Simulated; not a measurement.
In DFT-PBE+D3(BJ) with PAW potentials, SnSe in the orthorhombic phase (Pnma; Sn on 4c, Se on 4c) relaxes to a = 11.512 Å, b = 4.174 Å, c = 4.371 Å. Against the elements it lies at -0.46 eV/atom, with no fitted shifts.

The Kohn–Sham gap is 0.43 eV (indirect). Gap from PBE+D3(BJ) with spin–orbit coupling: 0.39 eV. The electron mass is 0.063, 0.13, 3.2 mₑ (principal values). The hole mass is 0.13, 0.24, 0.55 mₑ (principal values).

Measured, for comparison: gap (eV) 0.91 [compiled measured gap; temperature not stated; as given in Manish Kothakonda, Aaron D. Kaplan, Eric B. Isaacs et al., ACS Materials Au (2022), arXiv:2208.02841] against 0.43 (0.39 with spin–orbit coupling). The calculation is for a static lattice.

The cell was relaxed with PBE+D3(BJ) under the symmetry of its start. The references are the lowest solids computed at this level, not always the standard phases. Spin–orbit coupling is left out wherever it is not named.

Potentials: the earlier of the program's two PAW sets.
